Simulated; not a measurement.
# C₂HSi (doublet): one geometry, many settings

Aim: run C₂HSi (doublet) at one geometry under a spread of methods and options, and see what each costs and gives.

The runs use an electronic-structure code, Gaussian basis; the settings change from run to run.

24 further runs of the same task are left out: 5 that didn't finish, 19 set aside as unsound or not needed. Runs told in other sessions of the task aren't counted.

## 1. The system

The geometry is a PBE0/def2-TZVP stationary point (not a proven minimum).

4 atoms, charge 0, spin multiplicity 2.

Atoms are counted from 1 here; the program's logs count them from 0.

Bond lengths: C1–C2 1.222 Å, C1–H4 1.067 Å, C2–Si3 1.799 Å. Angles: C2–C1–H4 180.0°, C1–C2–Si3 180.0°.

## 2. BCCD(T) on ROHF/STO-3G

Contents of in.yaml:

```yaml
crystal:
  periodic: [false, false, false]
  atoms:
    - {symbol: C, position_ang: [0.000000, 0.000000, 0.794175]}
    - {symbol: C, position_ang: [0.000000, 0.000000, -0.427825]}
    - {symbol: Si, position_ang: [0.000000, 0.000000, -2.227125]}
    - {symbol: H, position_ang: [0.000000, 0.000000, 1.860775]}
basis:
  gaussian: {orbitals: STO-3G}
magnetization: {spin_polarized: false, initial_magnetization: 1}
correlation: {method: bccd_t, electrons: all}
output: {forces: true}
```

Started as:

```sh
dft run in.yaml --threads 1 --pin off --events-out ev --progress --plain --max-ram 2393MiB
```

What it wrote, shortened:

```text
Functional definition: HF
  name "HF"
  cite "Fock, Z. Phys. 61, 126 (1930) doi:10.1007/BF01340294"
  parent pbe
[...]
238 factors; integrals over basis functions are off by at most 2.7e-5 eV
[...]
mean field -9818.46743347 eV, -360.8220229837 hartree, gradient 2.7e-6 eV, S^2 0.750000; 3 other end points of the search recorded, 0 dependent functions left out
[...]
reference -9818.46743347 eV, -360.8220229837 hartree; 14, 13 occupied and 6, 7 virtual orbitals, 238 factors
second order -4.65140441 eV of doubles, -0.02003859 eV of singles
cycle   1  -4.84180967 eV  change   -1.7e-1 eV  update   7.3e-2
[...]
cycle  14  -5.25240056 eV  change    8.0e-7 eV  update   2.4e-6
perturbative correction -0.05947497 eV, -0.0021856648 hartree
[...]
Total energy: -9823.77930900 eV, -361.0172308089 hartree
Atom 0 at     0.000000     0.000000     0.794175 Å, force     0.000000     0.000000    -0.179500 eV/Å
Atom 1 at     0.000000     0.000000    -0.427825 Å, force    -0.000000    -0.000000     0.015781 eV/Å
Atom 2 at     0.000000     0.000000    -2.227125 Å, force     0.000000    -0.000000    -0.872118 eV/Å
Atom 3 at     0.000000     0.000000     1.860775 Å, force     0.000000    -0.000000     1.035838 eV/Å
Dipole moment:    -0.000000    -0.000000    -0.127091 e Å
```

Wall time 1.6 s (1 thread of Arm Neoverse V1, shared host).

From the report: correlation -5.3119 eV; largest double amplitude 0.11.

## 3. BCCD(T) on ROHF/6-31G

in.yaml, as its differences from that of step 2:

```diff
@@ -8,5 +8,5 @@
 basis:
-  gaussian: {orbitals: STO-3G}
+  gaussian: {orbitals: 6-31G}
 magnetization: {spin_polarized: false, initial_magnetization: 1}
-correlation: {method: bccd_t, electrons: all}
-output: {forces: true}
+correlation: {method: bccd_t, electrons: outside_noble_gas}
+accuracy: high
```

Same command.

What it wrote, shortened:

```text
Functional definition: HF
  name "HF"
  cite "Fock, Z. Phys. 61, 126 (1930) doi:10.1007/BF01340294"
  parent pbe
[...]
726 factors; integrals over basis functions are off by at most 3.4e-9 eV
[...]
mean field -9933.88335692 eV, -365.0634799387 hartree, gradient 2.4e-8 eV, S^2 0.750000; 2 other end points of the search recorded, 0 dependent functions left out
[...]
7 core orbitals not correlated: weight in the atoms' cores, before any rotation towards them, 1.000 or more for the frozen orbitals, at most 0.000 for the correlated occupied ones
reference -9933.88335692 eV, -365.0634799387 hartree; 7, 6 occupied and 19, 20 virtual orbitals, 726 factors
second order -5.63790326 eV of doubles, -0.02577745 eV of singles
cycle   1  -5.79301262 eV  change   -1.3e-1 eV  update   8.8e-2
[...]
cycle  30  -6.18260804 eV  change   6.4e-10 eV  update  7.1e-10
perturbative correction -0.25258671 eV, -0.0092823902 hartree
Total energy: -9940.31855166 eV, -365.2999689835 hartree
```

Wall time 2.2 s (1 thread of Arm Neoverse V1, shared host).

From the report: correlation -6.4352 eV; largest double amplitude 0.09.

## 4. MP2 on UHF/STO-3G

in.yaml, as its differences from that of step 3:

```diff
@@ -8,5 +8,6 @@
 basis:
-  gaussian: {orbitals: 6-31G}
-magnetization: {spin_polarized: false, initial_magnetization: 1}
-correlation: {method: bccd_t, electrons: outside_noble_gas}
-accuracy: high
+  gaussian: {orbitals: STO-3G}
+magnetization: {spin_polarized: true, initial_magnetization: 1}
+correlation: {method: mp2, electrons: outside_noble_gas}
+scf: {lower_state_search: off}
+output: {forces: true}
```

The command is unchanged.

What it wrote, shortened:

```text
Functional definition: HF
  name "HF"
  cite "Fock, Z. Phys. 61, 126 (1930) doi:10.1007/BF01340294"
  parent pbe
[...]
238 factors; integrals over basis functions are off by at most 2.7e-5 eV
[...]
mean field -9818.72889085 eV, -360.8316313654 hartree, gradient 2.2e-6 eV, S^2 1.085717; 0 other end points of the search recorded, 0 dependent functions left out
7 core orbitals not correlated: weight in the atoms' cores, before any rotation towards them, 1.000 or more for the frozen orbitals, at most 0.000 for the correlated occupied ones
reference -9818.72889085 eV, -360.8316313654 hartree; 7, 6 occupied and 6, 7 virtual orbitals, 238 factors
second order -3.57171960 eV of doubles, -0.00000000 eV of singles
[...]
Total energy: -9822.30061045 eV, -360.9628896396 hartree
Atom 0 at     0.000000     0.000000     0.794175 Å, force    -0.000000     0.000000    -9.639387 eV/Å
Atom 1 at     0.000000     0.000000    -0.427825 Å, force    -0.000000     0.000000     9.858391 eV/Å
Atom 2 at     0.000000     0.000000    -2.227125 Å, force     0.000000    -0.000000    -0.922173 eV/Å
Atom 3 at     0.000000     0.000000     1.860775 Å, force     0.000000    -0.000000     0.703168 eV/Å
Dipole moment:    -0.000000     0.000000    -0.117680 e Å
Checks for a lower state left out: starts, cluster_reference, orbital_swaps, neighbouring_geometries, increment
```

Wall time 0.21 s (1 thread of Arm Neoverse V1, shared host).

From the report: ⟨S²⟩ of the determinant 1.086 (pure doublet: 0.75).

## 5. CCSD/cc-pVDZ

Contents of in.yaml:

```yaml
crystal:
  periodic: [false, false, false]
  atoms:
    - {symbol: C, position_ang: [0.000000, 0.000000, 0.794175]}
    - {symbol: C, position_ang: [0.000000, 0.000000, -0.427825]}
    - {symbol: Si, position_ang: [0.000000, 0.000000, -2.227125]}
    - {symbol: H, position_ang: [0.000000, 0.000000, 1.860775]}
basis:
  gaussian: {orbitals: cc-pVDZ}
magnetization: {spin_polarized: false, initial_magnetization: 1}
hamiltonian: {xc: {name: PBE}}
correlation: {method: ccsd, electrons: outside_noble_gas}
scf: {lower_state_search: full}
```

Same command.

What it wrote, shortened:

```text
Functional definition: PBE
  name "PBE"
  cite "Perdew, Burke & Ernzerhof, Phys. Rev. Lett. 77, 3865 (1996) doi:10.1103/PhysRevLett.77.3865"
  parent pbe
[...]
495 factors; integrals over basis functions are off by at most 1.3e-3 eV
[...]
mean field -9957.00884005 eV, -365.9133257689 hartree, gradient 1.6e-6 eV, S^2 0.750000; 8 other end points of the search recorded, 0 dependent functions left out
[...]
7 core orbitals not correlated: weight in the atoms' cores, before any rotation towards them, 1.000 or more for the frozen orbitals, at most 0.000 for the correlated occupied ones
reference -9934.91685724 eV, -365.1014603752 hartree; 7, 6 occupied and 37, 38 virtual orbitals, 495 factors
second order -9.02579419 eV of doubles, -0.48786400 eV of singles
cycle   1  -9.22064042 eV  change    2.9e-1 eV  update   1.0e-1
[...]
cycle  11  -9.73496444 eV  change   -8.8e-6 eV  update   9.3e-6
Total energy: -9944.65182168 eV, -365.4592137197 hartree
```

Run time: 5.5 s. Hardware: 1 thread of Arm Neoverse V1, shared host.

From the report: correlation -9.7350 eV; T1 0.028; largest double amplitude 0.08. The orbitals are Kohn-Sham ones, so correlation energy and T1 don't compare with those on Hartree-Fock orbitals.

## 6. HF (UHF)/def2-SVP

Contents of in.yaml:

```yaml
crystal:
  periodic: [false, false, false]
  atoms:
    - {symbol: C, position_ang: [0.000000, 0.000000, 0.794175]}
    - {symbol: C, position_ang: [0.000000, 0.000000, -0.427825]}
    - {symbol: Si, position_ang: [0.000000, 0.000000, -2.227125]}
    - {symbol: H, position_ang: [0.000000, 0.000000, 1.860775]}
basis:
  gaussian: {orbitals: def2-SVP, fitting: {mean_field: def2-universal-jkfit}}
magnetization: {spin_polarized: true, initial_magnetization: 1}
hamiltonian: {xc: hf}
scf: {lower_state_search: off}
output: {orbitals: {seedname: orbitals}}
```

Launched as before.

What it wrote:

```text
Functional definition: HF
  name "HF"
  cite "Fock, Z. Phys. 61, 126 (1930) doi:10.1007/BF01340294"
  parent pbe
  exchange = exact_x
  correlation = 0
these checks for a lower state are left out or cut short: stability, starts, cluster_reference, orbital_swaps, neighbouring_geometries, increment
296 factors; integrals over basis functions are off by at most 1.8e-1 eV
mean field evaluation 1: about -9928.7211 eV, gradient 1.8e1 eV
mean field evaluation 2: about -9930.7270 eV, gradient 9.6e0 eV
mean field evaluation 4: about -9931.4663 eV, gradient 1.0e0 eV
mean field evaluation 8: about -9931.5195 eV, gradient 3.0e-1 eV
mean field -9931.52352877 eV, -364.9767578539 hartree, gradient 1.4e-6 eV, S^2 0.914219; 0 other end points of the search recorded, 0 dependent functions left out
reference -9931.52352877 eV, -364.9767578539 hartree; 14, 13 occupied and 37, 38 virtual orbitals, 296 factors
Total energy: -9931.52352877 eV, -364.9767578539 hartree
Checks for a lower state left out: stability, starts, cluster_reference, orbital_swaps, neighbouring_geometries, increment
```

It took 0.24 s on 1 thread of Arm Neoverse V1, shared host.

From the report: ⟨S²⟩ of the determinant 0.914 (pure doublet: 0.75).

## 7. BCCD on UHF/cc-pVDZ

in.yaml, as its differences from that of step 6:

```diff
@@ -8,6 +8,4 @@
 basis:
-  gaussian: {orbitals: def2-SVP, fitting: {mean_field: def2-universal-jkfit}}
+  gaussian: {orbitals: cc-pVDZ}
 magnetization: {spin_polarized: true, initial_magnetization: 1}
-hamiltonian: {xc: hf}
-scf: {lower_state_search: off}
-output: {orbitals: {seedname: orbitals}}
+correlation: {method: bccd, electrons: outside_noble_gas}
```

The command is unchanged.

What it wrote, shortened:

```text
Functional definition: HF
  name "HF"
  cite "Fock, Z. Phys. 61, 126 (1930) doi:10.1007/BF01340294"
  parent pbe
[...]
495 factors; integrals over basis functions are off by at most 1.3e-3 eV
[...]
mean field -9935.80750723 eV, -365.1341911585 hartree, gradient 3.1e-6 eV, S^2 0.915768; 10 other end points of the search recorded, 0 dependent functions left out
determinant -9935.80750723 eV, -365.1341911585 hartree, with singles and doubles -9944.81001847 eV, -365.4650273445 hartree
determinant -9932.66969192 eV, -365.0188785728 hartree, with singles and doubles -9941.75056412 eV, -365.3525944707 hartree
determinant -9932.57312329 eV, -365.0153297410 hartree, with singles and doubles -9941.55151614 eV, -365.3452795925 hartree
determinant -9932.48767234 eV, -365.0121894766 hartree, with singles and doubles -9940.71236830 eV, -365.3144414780 hartree
7 core orbitals not correlated: weight in the atoms' cores, before any rotation towards them, 1.000 or more for the frozen orbitals, at most 0.000 for the correlated occupied ones
reference -9935.80750723 eV, -365.1341911585 hartree; 7, 6 occupied and 37, 38 virtual orbitals, 495 factors
second order -7.98662269 eV of doubles, -0.00000000 eV of singles
cycle   1  -8.97201875 eV  change    3.0e-2 eV  update   1.8e-2
[...]
cycle  11  -8.98096448 eV  change    1.4e-6 eV  update   8.9e-6
Total energy: -9944.78847171 eV, -365.4642355155 hartree
```

It took 5.5 s on 1 thread of Arm Neoverse V1, shared host.

From the report: ⟨S²⟩ of the determinant 0.916 (pure doublet: 0.75); correlation -8.9810 eV; largest double amplitude 0.08.

## 8. BCCD(T) on UHF/cc-pVDZ

in.yaml, as its differences from that of step 7:

```diff
@@ -10,2 +10,3 @@
 magnetization: {spin_polarized: true, initial_magnetization: 1}
-correlation: {method: bccd, electrons: outside_noble_gas}
+correlation: {method: bccd_t, electrons: outside_noble_gas}
+accuracy: high
```

Launched as before.

What it wrote, shortened:

```text
Functional definition: HF
  name "HF"
  cite "Fock, Z. Phys. 61, 126 (1930) doi:10.1007/BF01340294"
  parent pbe
[...]
1004 factors; integrals over basis functions are off by at most 2.9e-9 eV
[...]
mean field -9935.80754757 eV, -365.1341926411 hartree, gradient 3.2e-8 eV, S^2 0.915767; 10 other end points of the search recorded, 0 dependent functions left out
determinant -9935.80754757 eV, -365.1341926411 hartree, with singles and doubles -9944.81006870 eV, -365.4650291905 hartree
determinant -9932.66974245 eV, -365.0188804298 hartree, with singles and doubles -9941.75060755 eV, -365.3525960670 hartree
determinant -9932.57316908 eV, -365.0153314240 hartree, with singles and doubles -9941.55156072 eV, -365.3452812306 hartree
determinant -9932.48771680 eV, -365.0121911105 hartree, with singles and doubles -9940.71241986 eV, -365.3144433729 hartree
7 core orbitals not correlated: weight in the atoms' cores, before any rotation towards them, 1.000 or more for the frozen orbitals, at most 0.000 for the correlated occupied ones
reference -9935.80754757 eV, -365.1341926411 hartree; 7, 6 occupied and 37, 38 virtual orbitals, 1004 factors
second order -7.98664916 eV of doubles, -0.00000000 eV of singles
cycle   1  -8.97202890 eV  change    3.0e-2 eV  update   1.8e-2
[...]
cycle  26  -8.98096713 eV  change  -1.8e-10 eV  update  4.0e-10
perturbative correction -0.44663972 eV, -0.0164137071 hartree
Total energy: -9945.23515443 eV, -365.4806508028 hartree
```

Run time: 11 s. Hardware: 1 thread of Arm Neoverse V1, shared host; peak memory 0.26 GiB.

From the report: ⟨S²⟩ of the determinant 0.916 (pure doublet: 0.75); correlation -9.4276 eV; largest double amplitude 0.08.

## 9. CISD/def2-mTZVP

Contents of in.yaml:

```yaml
crystal:
  periodic: [false, false, false]
  atoms:
    - {symbol: C, position_ang: [0.000000, 0.000000, 0.794175]}
    - {symbol: C, position_ang: [0.000000, 0.000000, -0.427825]}
    - {symbol: Si, position_ang: [0.000000, 0.000000, -2.227125]}
    - {symbol: H, position_ang: [0.000000, 0.000000, 1.860775]}
basis:
  gaussian: {orbitals: def2-mTZVP, fitting: {mean_field: def2-universal-jkfit}}
magnetization: {spin_polarized: false, initial_magnetization: 1}
hamiltonian: {pseudopotentials: {relativity: scalar}}
correlation: {active_space: {ras: {orbitals: [6, 1, 49], electrons: 13, max_holes: 2, max_particles: 2}, fixed_orbitals: true}}
accuracy: high
```

Same command.

What it wrote:

```text
Functional definition: HF
  name "HF"
  cite "Fock, Z. Phys. 61, 126 (1930) doi:10.1007/BF01340294"
  parent pbe
  exchange = exact_x
  correlation = 0
296 factors; integrals over basis functions are off by at most 1.7e-1 eV
mean field evaluation 1: about -9948.4692 eV, gradient 2.9e1 eV
mean field evaluation 2: about -9950.3104 eV, gradient 1.9e1 eV
mean field evaluation 4: about -9951.6586 eV, gradient 2.2e0 eV
mean field evaluation 8: about -9951.6887 eV, gradient 1.6e-8 eV
mean field evaluation 16: about -9951.6817 eV, gradient 6.4e-1 eV
mean field -9951.68868761 eV, -365.7178137728 hartree, gradient 1.6e-8 eV, S^2 0.750000; 2 other end points of the search recorded, 0 dependent functions left out
reference -9951.68868761 eV, -365.7178137728 hartree; 14, 13 occupied and 49, 50 virtual orbitals, 296 factors
state -9959.88549438 eV, -366.0190408655 hartree
Total energy: -9959.88549438 eV, -366.0190408655 hartree
Relativity: scalar
```

Wall time 10 s (1 thread of Arm Neoverse V1, shared host).

From the report: 64,173 determinants.

## 10. BCCD/STO-3G

Contents of in.yaml:

```yaml
crystal:
  periodic: [false, false, false]
  atoms:
    - {symbol: C, position_ang: [0.000000, 0.000000, 0.794175]}
    - {symbol: C, position_ang: [0.000000, 0.000000, -0.427825]}
    - {symbol: Si, position_ang: [0.000000, 0.000000, -2.227125]}
    - {symbol: H, position_ang: [0.000000, 0.000000, 1.860775]}
basis:
  gaussian: {orbitals: STO-3G}
magnetization: {spin_polarized: false, initial_magnetization: 1}
hamiltonian: {xc: {name: B3LYP}}
correlation: {method: bccd, electrons: outside_noble_gas}
output: {forces: true}
```

Launched as before.

What it wrote, shortened:

```text
Functional definition: B3LYP
  name "B3LYP"
  cite "Stephens, Devlin, Chabalowski & Frisch, J. Phys. Chem. 98, 11623 (1994) doi:10.1021/j100096a001"
  cite "Becke, Phys. Rev. A 38, 3098 (1988) doi:10.1103/PhysRevA.38.3098"
  cite "Lee, Yang & Parr, Phys. Rev. B 37, 785 (1988) doi:10.1103/PhysRevB.37.785"
  cite "Vosko, Wilk & Nusair, Can. J. Phys. 58, 1200 (1980) doi:10.1139/p80-159"
[...]
238 factors; integrals over basis functions are off by at most 2.7e-5 eV
[...]
mean field -9845.53791980 eV, -361.8168450073 hartree, gradient 8.0e-7 eV, S^2 0.750000; 1 other end points of the search recorded, 0 dependent functions left out
[...]
7 core orbitals not correlated: weight in the atoms' cores, before any rotation towards them, 0.999 or more for the frozen orbitals, at most 0.000 for the correlated occupied ones
reference -9818.17605132 eV, -360.8113148872 hartree; 7, 6 occupied and 6, 7 virtual orbitals, 238 factors
second order -4.69819064 eV of doubles, -0.16824465 eV of singles
cycle   1  -5.01455819 eV  change   -1.4e-1 eV  update   7.5e-2
[...]
cycle  14  -5.40667477 eV  change   -3.3e-7 eV  update   1.7e-6
[...]
Total energy: -9823.58272609 eV, -361.0100065203 hartree
Atom 0 at     0.000000     0.000000     0.794175 Å, force     0.000000    -0.000000    -0.342718 eV/Å
Atom 1 at     0.000000     0.000000    -0.427825 Å, force    -0.000000     0.000000     0.269265 eV/Å
Atom 2 at     0.000000     0.000000    -2.227125 Å, force     0.000000     0.000000    -0.942776 eV/Å
Atom 3 at     0.000000     0.000000     1.860775 Å, force     0.000000    -0.000000     1.016229 eV/Å
Dipole moment:    -0.000000     0.000000    -0.131650 e Å
```

It took 2 s on 1 thread of Arm Neoverse V1, shared host.

From the report: correlation -5.4067 eV; largest double amplitude 0.11.

## 11. The runs in one table

Where basis and cores are those of an earlier UCCSDT(Q)/cc-pVDZ run (-9945.2988 eV), and the records show the same count of frozen orbitals and kind of state, the miss against it is given; a blank cell means that this couldn't be shown.

| level | correlated | functions | energy (eV) | from UCCSDT(Q) (meV) | time |
| --- | --- | --- | --- | --- | --- |
| BCCD(T) on ROHF/STO-3G | all | 20 | -9823.7793 |  | 1.6 s |
| BCCD(T) on ROHF/6-31G | outside noble gas | 33 | -9940.3186 |  | 2.2 s |
| MP2 on UHF/STO-3G | outside noble gas | 20 | -9822.3006 |  | 0.21 s |
| CCSD/cc-pVDZ (on PBE orbitals) | outside noble gas | 51 | -9944.6518 | 647.0 | 5.5 s |
| HF (UHF)/def2-SVP |  | 51 | -9931.5235 |  | 0.24 s |
| BCCD on UHF/cc-pVDZ | outside noble gas | 51 | -9944.7885 | 510.4 | 5.5 s |
| BCCD(T) on UHF/cc-pVDZ | outside noble gas | 51 | -9945.2352 | 63.7 | 11 s |
| CISD/def2-mTZVP (relativity set) | valence | 63 | -9959.8855 |  | 10 s |
| BCCD/STO-3G (on B3LYP orbitals) | outside noble gas | 20 | -9823.5827 |  | 2 s |

## 12. What came out

| quantity | value |
| --- | --- |
| runs | 9 |
| quickest | MP2 on UHF/STO-3G, 0.21 s |
| slowest | BCCD(T) on UHF/cc-pVDZ, 11 s |

Total energies in different bases, with other cores or another treatment of relativity can't be set against each other. BCCD(T) on UHF/cc-pVDZ took 50 times as long as MP2 on UHF/STO-3G; the jobs differ in more than the method. Among the correlated runs with a miss given, it spans +64 to +647 meV. Cores frozen from Kohn-Sham orbitals shift the total energy.
